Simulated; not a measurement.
# The cluster Ca2O: one molecule under many settings

Aim: run the cluster Ca2O under a spread of inputs, and see what each costs and gives.

The runs use an electronic-structure code, Gaussian basis; the settings change from run to run.

1 further run of the same task is left out (set aside as unsound or not needed).

**1. The geometry**

An earlier PBE0-D4 in a triple-zeta def2 set relaxation fixed the geometry.

3 atoms, charge 0, spin multiplicity 1.

Atoms are counted from 1 here; the program's logs count them from 0.

Bond lengths: Ca1–O3 1.975 Å, Ca2–O3 1.975 Å. Angles: Ca1–O3–Ca2 115.5°.

**2. B3LYP/pcseg-2**

Set apart from the defaults: multiplicity 3, a grid of angular degree 11.

in.yaml reads:

```yaml
crystal:
  periodic: [false, false, false]
  atoms:
    - {symbol: Ca, position_ang: [-0.943238, 1.422066, 0.040359]}
    - {symbol: Ca, position_ang: [0.299101, -1.672192, -0.166932]}
    - {symbol: O, position_ang: [0.644137, 0.250126, 0.126573]}
basis:
  gaussian: {orbitals: pcseg-2, final_grid: {core_spheres: 5, valence_spheres: 4, degree: 11}}
magnetization: {spin_polarized: true, initial_magnetization: 2}
hamiltonian: {xc: {name: B3LYP}}
scf: {omitted_lower_state_checks: [starts]}
output: {forces: true}
```

On the command line:

```bash
$ dft run in.yaml --threads 4 --pin off --events-out ev --progress --plain --max-ram 3916MiB
```

What it wrote:

```text
Functional definition: B3LYP
  name "B3LYP"
  cite "Stephens, Devlin, Chabalowski & Frisch, J. Phys. Chem. 98, 11623 (1994) doi:10.1021/j100096a001"
  cite "Becke, Phys. Rev. A 38, 3098 (1988) doi:10.1103/PhysRevA.38.3098"
  cite "Lee, Yang & Parr, Phys. Rev. B 37, 785 (1988) doi:10.1103/PhysRevB.37.785"
  cite "Vosko, Wilk & Nusair, Can. J. Phys. 58, 1200 (1980) doi:10.1139/p80-159"
  parameter a0 = 0.2
  parameter ax = 0.72
  parameter ac = 0.81
  exchange = (1 - a0 - ax)*slater_x + ax*b88_x + a0*exact_x
  correlation = (1 - ac)*vwn_rpa_c + ac*lyp_c
these checks for a lower state are left out or cut short: starts
804 factors; integrals over basis functions are off by at most 1.1e-3 eV
mean field evaluation 1: about -38911.9537 eV, gradient 6.2e1 eV
mean field evaluation 2: about -38681.4234 eV, gradient 1.3e2 eV
mean field evaluation 4: about -38920.3656 eV, gradient 4.0e1 eV
mean field evaluation 8: about -38926.6973 eV, gradient 5.2e-1 eV
mean field evaluation 16: about -38926.9835 eV, gradient 1.8e-3 eV
mean field -38926.98347725 eV, -1430.5402571317 hartree, gradient 8.7e-5 eV, S^2 2.000325; 0 other end points of the search recorded, 0 dependent functions left out
the calculation of the forces begins
reference -38926.98370896 eV, -1430.5402656471 hartree; 25, 23 occupied and 71, 73 virtual orbitals, 804 factors
Total energy: -38926.98370896 eV, -1430.5402656471 hartree
Atom 0 at    -0.943238     1.422066     0.040359 Å, force    -0.171990     0.897787     0.087942 eV/Å
Atom 1 at     0.299101    -1.672192    -0.166932 Å, force     0.498002    -0.771632    -0.023936 eV/Å
Atom 2 at     0.644137     0.250126     0.126573 Å, force    -0.326012    -0.126155    -0.064006 eV/Å
Dipole moment:    -0.251016    -0.097477    -0.049325 e Å
Checks for a lower state left out: starts
```

Wall time 1.1 s (4 threads of Arm Neoverse V2, shared host).

Largest force 0.919 eV/Å, dipole 1.31 D, ⟨S²⟩ 2.000.

**3. BLYP/def2-SVPD**

This run has coordinates scaled by 1.25.

in.yaml reads:

```yaml
crystal:
  periodic: [false, false, false]
  atoms:
    - {symbol: Ca, position_ang: [-1.179047, 1.777583, 0.050449]}
    - {symbol: Ca, position_ang: [0.373876, -2.090240, -0.208666]}
    - {symbol: O, position_ang: [0.805171, 0.312657, 0.158216]}
basis:
  gaussian: {orbitals: def2-SVPD}
hamiltonian: {xc: {name: BLYP}}
scf: {omitted_lower_state_checks: [starts]}
output: {forces: true}
```

The command is unchanged.

What it wrote, shortened:

```text
Functional definition: BLYP
  name "BLYP"
  cite "Becke, Phys. Rev. A 38, 3098 (1988) doi:10.1103/PhysRevA.38.3098"
  cite "Lee, Yang & Parr, Phys. Rev. B 37, 785 (1988) doi:10.1103/PhysRevB.37.785"
[...]
797 factors; their error is unknown
[...]
mean field -38916.98140433 eV, -1430.1726877318 hartree, gradient 1.6e-5 eV, S^2 0.000000; 0 other end points of the search recorded, 0 dependent functions left out
[...]
reference -38916.98166885 eV, -1430.1726974527 hartree; 24, 24 occupied and 53, 53 virtual orbitals, 797 factors
Total energy: -38916.98166885 eV, -1430.1726974527 hartree
Atom 0 at    -1.179047     1.777583     0.050449 Å, force     2.280715    -1.818905     0.106822 eV/Å
Atom 1 at     0.373876    -2.090240    -0.208666 Å, force     0.401924     2.860707     0.420330 eV/Å
Atom 2 at     0.805171     0.312657     0.158216 Å, force    -2.682640    -1.041801    -0.527152 eV/Å
Dipole moment:    -0.535464    -0.207971    -0.105224 e Å
Checks for a lower state left out: starts
```

Wall time 0.75 s (4 threads of Arm Neoverse V2, shared host).

Largest force 2.926 eV/Å, dipole 2.81 D.

**4. RPBE/def2-TZVP**

This run has charge +1, multiplicity 2, the search for lower states set to full.

in.yaml reads:

```yaml
crystal:
  periodic: [false, false, false]
  atoms:
    - {symbol: Ca, position_ang: [-0.943238, 1.422066, 0.040359]}
    - {symbol: Ca, position_ang: [0.299101, -1.672192, -0.166932]}
    - {symbol: O, position_ang: [0.644137, 0.250126, 0.126573]}
basis:
  gaussian: {orbitals: def2-TZVP}
total_charge: 1
magnetization: {spin_polarized: true, initial_magnetization: 1}
hamiltonian: {xc: {name: RPBE}}
scf: {lower_state_search: full}
```

Launched as before.

What it wrote, shortened:

```text
Functional definition: RPBE
  name "RPBE"
  cite "Hammer, Hansen & Nørskov, Phys. Rev. B 59, 7413 (1999) doi:10.1103/PhysRevB.59.7413"
  cite "Perdew, Burke & Ernzerhof, Phys. Rev. Lett. 77, 3865 (1996) doi:10.1103/PhysRevLett.77.3865"
[...]
885 factors; their error is unknown
[...]
mean field -38917.44382340 eV, -1430.1896813190 hartree, gradient 2.5e-5 eV, S^2 0.750597; 4 other end points of the search recorded, 0 dependent functions left out
reference -38917.44387446 eV, -1430.1896831954 hartree; 24, 23 occupied and 79, 80 virtual orbitals, 885 factors
Total energy: -38917.44387446 eV, -1430.1896831954 hartree
```

Wall time 3.6 s (4 threads of Arm Neoverse V2, shared host).

⟨S²⟩ 0.751.

**5. rPW86-PBE/cc-pVTZ**

Options: unrestricted orbitals.

in.yaml reads:

```yaml
crystal:
  periodic: [false, false, false]
  atoms:
    - {symbol: Ca, position_ang: [-0.943238, 1.422066, 0.040359]}
    - {symbol: Ca, position_ang: [0.299101, -1.672192, -0.166932]}
    - {symbol: O, position_ang: [0.644137, 0.250126, 0.126573]}
basis:
  gaussian: {orbitals: cc-pVTZ}
magnetization: {spin_polarized: true, initial_magnetization: 0}
hamiltonian: {xc: {name: rPW86-PBE}}
scf: {omitted_lower_state_checks: [starts]}
```

Launched as before.

What it wrote:

```text
Functional definition: rPW86-PBE
  name "rPW86-PBE"
  cite "Murray, Lee & Langreth, J. Chem. Theory Comput. 5, 2754 (2009) doi:10.1021/ct900365q"
  cite "Perdew, Burke & Ernzerhof, Phys. Rev. Lett. 77, 3865 (1996) doi:10.1103/PhysRevLett.77.3865"
  parent pbe
  exchange = rpw86_x
  correlation = pbe_c
these checks for a lower state are left out or cut short: starts
865 factors; their error is unknown
mean field evaluation 1: about -38937.6039 eV, gradient 6.8e1 eV
mean field evaluation 2: about -38677.6814 eV, gradient 1.4e2 eV
mean field evaluation 4: about -38951.7049 eV, gradient 3.1e1 eV
mean field evaluation 8: about -38955.4964 eV, gradient 1.4e0 eV
mean field evaluation 16: about -38955.4982 eV, gradient 2.6e-4 eV
mean field evaluation 32: about -38955.4986 eV, gradient 2.7e-5 eV
mean field -38955.49859070 eV, -1431.5881682228 hartree, gradient 7.8e-6 eV, S^2 0.065491; 1 other end points of the search recorded, 0 dependent functions left out
reference -38955.49867697 eV, -1431.5881713932 hartree; 24, 24 occupied and 92, 92 virtual orbitals, 865 factors
Total energy: -38955.49867697 eV, -1431.5881713932 hartree
Checks for a lower state left out: starts
```

It took 16 s on 4 threads of Arm Neoverse V2, shared host.

⟨S²⟩ 0.065.

**6. All runs side by side**

| level | charge | multiplicity | geometry | functions | energy (eV) | time |
| --- | --- | --- | --- | --- | --- | --- |
| B3LYP/pcseg-2 | 0 | 3 | relaxed | 96 | -38926.984 | 1.1 s |
| BLYP/def2-SVPD | 0 | 1 | scaled | 77 | -38916.982 | 0.75 s |
| RPBE/def2-TZVP | 1 | 2 | relaxed | 103 | -38917.444 | 3.6 s |
| rPW86-PBE/cc-pVTZ | 0 | 1 | relaxed | 116 | -38955.499 | 16 s |

**7. Results**

| quantity | value |
| --- | --- |
| runs | 4 |
| quickest | BLYP/def2-SVPD, 0.75 s |
| slowest | rPW86-PBE/cc-pVTZ, 16 s |

In words: The runs differ in state or geometry as well as level, so their energies can't be set against each other. Run time spans a factor of 21, from BLYP/def2-SVPD to rPW86-PBE/cc-pVTZ. The jobs differ in tasks and options as well as level.
